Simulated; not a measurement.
# AlSiH₅ (singlet): one geometry, many settings at distance Al1–H4 along a hydrogen transfer = 1.586 Å

What do other methods and options give for AlSiH₅ (singlet) at this geometry, and how long do they take?

Program: an electronic-structure code, Gaussian basis. Level of theory: the settings change from run to run. These are calculated values, not measurements.

7 further runs of the same task are left out: 1 for a known fault of the program, 6 that didn't finish.

### 1 The system

The geometry derives from fragments relaxed apart (PBE0/def2-TZVP) and kept rigid, so it is no stationary point. A hydrogen atom is moved between rigid fragments.

7 atoms, charge 0, spin multiplicity 1.

Atoms are counted from 1 here; the program's logs count them from 0.

Bond lengths: Al1–H2 1.586 Å, Al1–H3 1.586 Å, Al1–H4 1.586 Å, Si5–H6 1.526 Å, Si5–H7 1.526 Å. Angles: H2–Al1–H3 120.0°, H2–Al1–H4 120.0°, H3–Al1–H4 120.0°, H6–Si5–H7 91.2°.

### 2 MP2 on RHF/cc-pVDZ

Contents of in.yaml:

```yaml
crystal:
  periodic: [false, false, false]
  atoms:
    - {symbol: Al, position_ang: [-1.984664, 0.029322, 0.000000]}
    - {symbol: H, position_ang: [-2.777588, 1.402706, 0.000000]}
    - {symbol: H, position_ang: [-2.777588, -1.344062, 0.000000]}
    - {symbol: H, position_ang: [-0.398817, 0.029322, 0.000000]}
    - {symbol: Si, position_ang: [1.937336, 0.029322, 0.000000]}
    - {symbol: H, position_ang: [2.549516, -0.844962, 1.090012]}
    - {symbol: H, position_ang: [2.549516, -0.844962, -1.090012]}
basis:
  gaussian: {orbitals: cc-pVDZ, point_charges: [{charge: 1.00, position_ang: [6.810, -0.124, 0.826]}]}
magnetization: {spin_polarized: false}
correlation: {method: mp2, electrons: all}
```

Launch:

```
dft run in.yaml --threads 1 --pin off --events-out ev --progress --plain --max-ram 2393MiB
```

The program printed:

```text
Functional definition: HF
  name "HF"
  cite "Fock, Z. Phys. 61, 126 (1930) doi:10.1007/BF01340294"
  parent pbe
  exchange = exact_x
  correlation = 0
579 factors; integrals over basis functions are off by at most 1.1e-3 eV
mean field evaluation 1: about -14520.2683 eV, gradient 1.2e1 eV
mean field evaluation 2: about -14520.2706 eV, gradient 1.2e1 eV
mean field evaluation 4: about -14521.2208 eV, gradient 6.1e-1 eV
mean field evaluation 8: about -14521.2245 eV, gradient 3.4e-4 eV
mean field -14521.22447257 eV, -533.6451565274 hartree, gradient 1.2e-6 eV, S^2 0.000000; 0 other end points of the search recorded, 0 dependent functions left out; unrestricted orbitals would lower it
reference -14521.22447257 eV, -533.6451565274 hartree; 16, 16 occupied and 45, 45 virtual orbitals, 579 factors
second order -4.95798519 eV of doubles, -0.00000000 eV of singles
Total energy: -14526.18245775 eV, -533.8273591224 hartree
```

It took 0.36 s on 1 thread of AMD EPYC 9B14, shared host.

### 3 CASCI(6,6)/STO-3G

Changes to in.yaml since step 2:

```diff
@@ -11,4 +11,5 @@
 basis:
-  gaussian: {orbitals: cc-pVDZ, point_charges: [{charge: 1.00, position_ang: [6.810, -0.124, 0.826]}]}
-magnetization: {spin_polarized: false}
-correlation: {method: mp2, electrons: all}
+  gaussian: {orbitals: STO-3G}
+correlation: {active_space: {window: {electrons: 6, orbitals: 6}, fixed_orbitals: true, states: [{multiplicity: 1, weights: [0.5, 1, 0.5]}], root: 0}}
+accuracy: high
+output: {forces: true}
```

The command is unchanged.

The program printed, cut to the lines that bear on the results:

```text
Functional definition: HF
  name "HF"
  cite "Fock, Z. Phys. 61, 126 (1930) doi:10.1007/BF01340294"
  parent pbe
[...]
377 factors; integrals over basis functions are off by at most 1.4e-8 eV
[...]
mean field -14350.55882174 eV, -527.3733095407 hartree, gradient 7.4e-8 eV, S^2 0.000000; 0 other end points of the search recorded, 0 dependent functions left out
reference -14350.55882174 eV, -527.3733095407 hartree; 16, 16 occupied and 7, 7 virtual orbitals, 377 factors
state -14350.85097884 eV, -527.3840461164 hartree
state -14346.69545841 eV, -527.2313335572 hartree
state -14343.23372700 eV, -527.1041172741 hartree
[...]
Total energy: -14350.85097884 eV, -527.3840461164 hartree
Atom 0 at    -1.984664     0.029322     0.000000 Å, force    -0.245272     0.048309     0.000000 eV/Å
Atom 1 at    -2.777588     1.402706     0.000000 Å, force     1.236474    -1.817615    -0.000000 eV/Å
Atom 2 at    -2.777588    -1.344062     0.000000 Å, force     1.253049     1.778917     0.000000 eV/Å
Atom 3 at    -0.398817     0.029322     0.000000 Å, force    -2.499308    -0.293398     0.000000 eV/Å
Atom 4 at     1.937336     0.029322     0.000000 Å, force     2.130947    -1.249883     0.000000 eV/Å
Atom 5 at     2.549516    -0.844962     1.090012 Å, force    -0.937945     0.766835    -1.147801 eV/Å
Atom 6 at     2.549516    -0.844962    -1.090012 Å, force    -0.937945     0.766835     1.147801 eV/Å
Dipole moment:    -0.134652     0.033658    -0.000000 e Å
```

It took 0.27 s on 1 thread of AMD EPYC 9B14, shared host.

From the report: 208 determinants; active occupations (of the averaged states) 1.99, 1.75, 1.49, 0.76, 0.01, 0.00.

### 4 MP2 on RHF/cc-pVDZ

Changes to in.yaml since step 3:

```diff
@@ -11,5 +11,5 @@
 basis:
-  gaussian: {orbitals: STO-3G}
-correlation: {active_space: {window: {electrons: 6, orbitals: 6}, fixed_orbitals: true, states: [{multiplicity: 1, weights: [0.5, 1, 0.5]}], root: 0}}
+  gaussian: {orbitals: cc-pVDZ}
+magnetization: {spin_polarized: false}
+correlation: {method: mp2, electrons: outside_noble_gas}
 accuracy: high
-output: {forces: true}
```

The command is unchanged.

The program printed:

```text
Functional definition: HF
  name "HF"
  cite "Fock, Z. Phys. 61, 126 (1930) doi:10.1007/BF01340294"
  parent pbe
  exchange = exact_x
  correlation = 0
1332 factors; integrals over basis functions are off by at most 3.7e-9 eV
mean field evaluation 1: about -14520.2564 eV, gradient 1.1e1 eV
mean field evaluation 2: about -14520.2619 eV, gradient 1.1e1 eV
mean field evaluation 4: about -14521.1258 eV, gradient 4.9e-1 eV
mean field evaluation 8: about -14521.1280 eV, gradient 3.7e-4 eV
mean field -14521.12802442 eV, -533.6416121234 hartree, gradient 9.8e-8 eV, S^2 0.000000; 0 other end points of the search recorded, 0 dependent functions left out; unrestricted orbitals would lower it
mean field evaluation 16: about -14521.1636 eV, gradient 1.4e-1 eV
10 core orbitals not correlated: weight in the atoms' cores, before any rotation towards them, 1.000 or more for the frozen orbitals, at most 0.000 for the correlated occupied ones
reference -14521.12802442 eV, -533.6416121234 hartree; 6, 6 occupied and 45, 45 virtual orbitals, 1332 factors
second order -4.62651974 eV of doubles, -0.00000000 eV of singles
Total energy: -14525.75454416 eV, -533.8116335879 hartree
```

Wall time 0.9 s (1 thread of AMD EPYC 9B14, shared host).

### 5 CCSD(T)/cc-pVDZ

Changes to in.yaml since step 4:

```diff
@@ -12,4 +12,4 @@
   gaussian: {orbitals: cc-pVDZ}
-magnetization: {spin_polarized: false}
-correlation: {method: mp2, electrons: outside_noble_gas}
-accuracy: high
+magnetization: {spin_polarized: true, initial_magnetization: 0}
+hamiltonian: {xc: {name: B3LYP}}
+correlation: {method: ccsd_t, electrons: outside_noble_gas}
```

The command is unchanged.

The program printed, cut to the lines that bear on the results:

```text
Functional definition: B3LYP
  name "B3LYP"
  cite "Stephens, Devlin, Chabalowski & Frisch, J. Phys. Chem. 98, 11623 (1994) doi:10.1021/j100096a001"
  cite "Becke, Phys. Rev. A 38, 3098 (1988) doi:10.1103/PhysRevA.38.3098"
  cite "Lee, Yang & Parr, Phys. Rev. B 37, 785 (1988) doi:10.1103/PhysRevB.37.785"
  cite "Vosko, Wilk & Nusair, Can. J. Phys. 58, 1200 (1980) doi:10.1139/p80-159"
[...]
579 factors; integrals over basis functions are off by at most 1.1e-3 eV
[...]
mean field -14553.92685876 eV, -534.8469470535 hartree, gradient 1.6e-6 eV, S^2 0.000000; 2 other end points of the search recorded, 0 dependent functions left out
10 core orbitals not correlated: weight in the atoms' cores, before any rotation towards them, 1.000 or more for the frozen orbitals, at most 0.000 for the correlated occupied ones
reference -14520.75395430 eV, -533.6278652998 hartree; 6, 6 occupied and 45, 45 virtual orbitals, 579 factors
second order -4.82993168 eV of doubles, -0.20468296 eV of singles
cycle   1  -5.93693846 eV  change   -9.0e-1 eV  update   7.4e-2
[...]
cycle  12  -6.29662137 eV  change   -4.3e-6 eV  update   7.5e-6
perturbative correction -0.12172307 eV, -0.0044732405 hartree
Total energy: -14527.17229874 eV, -533.8637351078 hartree
```

It took 3.4 s on 1 thread of AMD EPYC 9B14, shared host.

From the report: ⟨S²⟩ of the determinant 0.000 (pure singlet: 0.00); correlation -6.4183 eV; T1 0.018; largest double amplitude 0.09. The orbitals are Kohn-Sham ones, so correlation energy and T1 don't compare with those on Hartree-Fock orbitals.

### 6 MRCISD+Q(relaxed)(6,3)/STO-3G

Changes to in.yaml since step 5:

```diff
@@ -11,5 +11,3 @@
 basis:
-  gaussian: {orbitals: cc-pVDZ}
-magnetization: {spin_polarized: true, initial_magnetization: 0}
-hamiltonian: {xc: {name: B3LYP}}
-correlation: {method: ccsd_t, electrons: outside_noble_gas}
+  gaussian: {orbitals: STO-3G}
+correlation: {method: fic_mrcisd_q_relaxed, electrons: valence, active_space: {window: {electrons: 6, orbitals: 3}}}
```

The command is unchanged.

The program printed, cut to the lines that bear on the results:

```text
Functional definition: HF
  name "HF"
  cite "Fock, Z. Phys. 61, 126 (1930) doi:10.1007/BF01340294"
  parent pbe
[...]
248 factors; integrals over basis functions are off by at most 2.0e-5 eV
[...]
mean field -14350.55872453 eV, -527.3733059685 hartree, gradient 1.0e-6 eV, S^2 0.000000; 0 other end points of the search recorded, 0 dependent functions left out; unrestricted orbitals would lower it
reference -14350.55872453 eV, -527.3733059685 hartree; 16, 16 occupied and 7, 7 virtual orbitals, 248 factors
state -14350.55872453 eV, -527.3733059685 hartree
contracted CI cycle   1: correlation 0.00000000 eV, 0.0000000000 hartree, residual 9.76e0 eV
contracted CI cycle   2: correlation -2.64693851 eV, -0.0972731961 hartree, residual 1.80e0 eV
contracted CI cycle   3: correlation -2.74497361 eV, -0.1008759196 hartree, residual 5.18e-1 eV
contracted CI cycle   4: correlation -2.75416890 eV, -0.1012138403 hartree, residual 2.12e-1 eV
contracted CI cycle   5: correlation -2.75581168 eV, -0.1012742113 hartree, residual 9.25e-2 eV
contracted CI cycle   6: correlation -2.75610636 eV, -0.1012850404 hartree, residual 3.61e-2 eV
contracted CI cycle   7: correlation -2.75614365 eV, -0.1012864109 hartree, residual 1.35e-2 eV
contracted CI cycle   8: correlation -2.75614836 eV, -0.1012865841 hartree, residual 4.37e-3 eV
contracted CI cycle   9: correlation -2.75614884 eV, -0.1012866018 hartree, residual 1.25e-3 eV
state -14350.55872453 eV, -527.3733059685 hartree; corrected -14353.55712137 eV, -527.4834950199 hartree
WARN: 3 active orbitals are nearly empty or full. The corrections depend on them more than the energy does, and are more stable in an active space without them
Total energy: -14353.55712137 eV, -527.4834950199 hartree
```

Run time: 0.39 s. Hardware: 1 thread of AMD EPYC 9B14, shared host.

From the report: 1 determinant; active occupations 2.00, 2.00, 2.00. The report marks this result as in doubt.

### 7 MP2 on RHF/cc-pVDZ

Changes to in.yaml since step 6:

```diff
@@ -11,3 +11,5 @@
 basis:
-  gaussian: {orbitals: STO-3G}
-correlation: {method: fic_mrcisd_q_relaxed, electrons: valence, active_space: {window: {electrons: 6, orbitals: 3}}}
+  gaussian: {orbitals: cc-pVDZ}
+magnetization: {spin_polarized: false}
+correlation: {method: mp2, electrons: valence}
+accuracy: high
```

The command is unchanged.

The program printed:

```text
Functional definition: HF
  name "HF"
  cite "Fock, Z. Phys. 61, 126 (1930) doi:10.1007/BF01340294"
  parent pbe
  exchange = exact_x
  correlation = 0
1332 factors; integrals over basis functions are off by at most 3.7e-9 eV
mean field evaluation 1: about -14520.2564 eV, gradient 1.1e1 eV
mean field evaluation 2: about -14520.2619 eV, gradient 1.1e1 eV
mean field evaluation 4: about -14521.1258 eV, gradient 4.9e-1 eV
mean field evaluation 8: about -14521.1280 eV, gradient 3.7e-4 eV
mean field -14521.12802442 eV, -533.6416121234 hartree, gradient 9.8e-8 eV, S^2 0.000000; 0 other end points of the search recorded, 0 dependent functions left out; unrestricted orbitals would lower it
mean field evaluation 16: about -14521.1636 eV, gradient 1.4e-1 eV
10 core orbitals not correlated: weight in the atoms' cores, before any rotation towards them, 1.000 or more for the frozen orbitals, at most 0.000 for the correlated occupied ones
reference -14521.12802442 eV, -533.6416121234 hartree; 6, 6 occupied and 45, 45 virtual orbitals, 1332 factors
second order -4.62651974 eV of doubles, -0.00000000 eV of singles
Total energy: -14525.75454416 eV, -533.8116335879 hartree
```

Wall time 0.9 s (1 thread of AMD EPYC 9B14, shared host).

### 8 CCSDTQ/STO-3G

Changes to in.yaml since step 7:

```diff
@@ -11,5 +11,6 @@
 basis:
-  gaussian: {orbitals: cc-pVDZ}
-magnetization: {spin_polarized: false}
-correlation: {method: mp2, electrons: valence}
+  gaussian: {orbitals: STO-3G}
+magnetization: {spin_polarized: true, initial_magnetization: 0}
+hamiltonian: {xc: {name: PBE0}}
+correlation: {method: ccsdtq, electrons: outside_noble_gas}
 accuracy: high
```

Launched as before.

The program printed, cut to the lines that bear on the results:

```text
Functional definition: PBE0
  name "PBE0"
  cite "Adamo & Barone, J. Chem. Phys. 110, 6158 (1999) doi:10.1063/1.478522"
  cite "Perdew, Burke & Ernzerhof, Phys. Rev. Lett. 77, 3865 (1996) doi:10.1103/PhysRevLett.77.3865"
  parent pbe
[...]
377 factors; integrals over basis functions are off by at most 1.4e-8 eV
[...]
mean field -14374.05409219 eV, -528.2367448043 hartree, gradient 8.1e-9 eV, S^2 0.000000; 2 other end points of the search recorded, 0 dependent functions left out
10 core orbitals not correlated: weight in the atoms' cores, before any rotation towards them, 0.999 or more for the frozen orbitals, at most 0.001 for the correlated occupied ones
reference -14350.24219662 eV, -527.3616737822 hartree; 6, 6 occupied and 7, 7 virtual orbitals, 377 factors
second order -2.03332032 eV of doubles, -0.15710496 eV of singles
cycle   1  -2.79684591 eV  change   -6.1e-1 eV  update   7.3e-2
[...]
cycle  30  -3.19138382 eV  change  -7.2e-12 eV  update   1.0e-9
Total energy: -14353.43358044 eV, -527.4789549743 hartree
```

It took 64 s on 1 thread of AMD EPYC 9B14, shared host; peak memory 0.9 GiB.

From the report: ⟨S²⟩ of the determinant 0.000 (pure singlet: 0.00); correlation -3.1914 eV; T1 0.017; largest double amplitude 0.11. The orbitals are Kohn-Sham ones, so correlation energy and T1 don't compare with those on Hartree-Fock orbitals.

### 9 The runs in one table

 † marks a result that the program doubts.

| level | correlated | functions | energy (eV) | time |
| --- | --- | --- | --- | --- |
| MP2 on RHF/cc-pVDZ (beside a point charge) | all | 61 | -14526.1825 | 0.36 s |
| CASCI(6,6)/STO-3G (lowest root of an average) |  | 23 | -14350.8510 | 0.27 s |
| MP2 on RHF/cc-pVDZ | outside noble gas | 61 | -14525.7545 | 0.9 s |
| CCSD(T)/cc-pVDZ (on B3LYP orbitals) | outside noble gas | 61 | -14527.1723 | 3.4 s |
| MRCISD+Q(relaxed)(6,3)/STO-3G † | valence | 23 | -14353.5571 | 0.39 s |
| MP2 on RHF/cc-pVDZ | valence | 61 | -14525.7545 | 0.9 s |
| CCSDTQ/STO-3G (on PBE0 orbitals) | outside noble gas | 23 | -14353.4336 | 64 s |

### 10 Outcome

| quantity | value |
| --- | --- |
| runs | 7 |
| quickest | CASCI(6,6)/STO-3G (lowest root of an average), 0.27 s |
| slowest | CCSDTQ/STO-3G (on PBE0 orbitals), 64 s |

Total energies in different bases, with other cores or another treatment of relativity can't be set against each other. CCSDTQ/STO-3G (on PBE0 orbitals) took 237 times as long as CASCI(6,6)/STO-3G (lowest root of an average); the jobs differ in more than the method.
